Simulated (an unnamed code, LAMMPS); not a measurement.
**Rutile SnO₂: properties by level of theory**

Reference values: lattice constant a 4.737 Å (measured, room temperature, not corrected to a static lattice; as tabulated in Hiroi (2015), arXiv:1503.02262); lattice parameter c 3.186 Å (measured, room temperature, no zero-point or thermal correction; as tabulated in Hiroi (2015), arXiv:1503.02262); bulk modulus 212 GPa (measured, temperature not stated, no zero-point or thermal correction, from measured elastic constants; as tabulated in Toher et al. (2017), arXiv:1611.05714).

```tsv
level (code)	lattice parameter a (Å)	c axis length (Å)	bulk modulus (GPa)
ionic model pedone2006 (rigid ions, LAMMPS)	4.760	3.169	213
PBE (unnamed code)	4.828	3.238	167
PBEsol (unnamed code)	4.769	3.212	186
RPBE (unnamed code)	4.875	3.251	151
r²SCAN+rVV10 (unnamed code)	4.745	3.199	209
```

Differences from the reference values (errors of the level alone only where the reference is corrected to a static lattice):

```
level                   lattice constant a (%)  lattice parameter c (%)  bulk modulus (%)
----------------------  ----------------------  -----------------------  ----------------
ionic model pedone2006                   +0.49                    -0.53              +0.5
PBE                                      +1.92                    +1.63               -21
PBEsol                                   +0.68                    +0.82             -12.3
RPBE                                     +2.91                    +2.04               -29
r²SCAN+rVV10                             +0.17                    +0.41              -1.4
```

Nearest: lattice constant a, not ranked (reference at room or unstated temperature); lattice parameter c, not ranked (reference at room or unstated temperature); bulk modulus, not ranked (reference at room or unstated temperature).

Empirical potentials (ionic model pedone2006) are fitted to chosen data: where that held the value shown, agreement is built in, and what lay outside the fit can be far off.

The unnamed code's density-functional and Hartree–Fock values are scalar-relativistic unless marked +SOC, with PAW data made under PBE.

Differences are worked out from the printed values.

Static lattice: no zero-point or thermal effects.

The unnamed code is a quantum-chemistry and plane-wave program.
